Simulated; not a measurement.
1T (CdI2-type) HfS2, treated with HSE06 form with 50 % exact exchange (PAW).

Settings: plane-wave cutoff 460 eV, 9×9×4 k mesh (along the axes of the cell as run), Fermi–Dirac smearing 0.01 eV, scalar-relativistic PAW data made under PBE.

Cell (relaxed with PBE-D3(BJ)):

```xyz
3
Lattice="3.6058 0.0000 0.0000 -1.8029 3.1227 0.0000 0.0000 0.0000 5.7699" Properties=species:S:1:pos:R:3 pbc="T T T"
Hf     0.0000     0.0000     0.0000
S      1.8029     1.0409     4.3135
S      0.0000     2.0818     1.4564
```

Q: Estimate the band gap, smallest direct gap on the k points sampled and direct gap at Γ that the calculation returns.

A: 
* **band gap**: 2.57 eV
* **smallest direct gap on the k points sampled**: 3.73 eV
* **direct gap at Γ**: 3.83 eV

Measured, for comparison: band gap 1.8 eV (temperature not stated, no zero-point or thermal correction, fundamental, indirect, our sources range from 1.80 to 1.96; as tabulated in Rybak et al. (2022), arXiv:2210.12074).

Note: cell and atoms aren't relaxed at this level (pressure 1.0 GPa); the layer spacing is that of PBE-D3(BJ).

Spin–orbit coupling is not included.

The computed numbers hold no vibrational or temperature effects.

It cost roughly 7 core-minutes of CPU time.
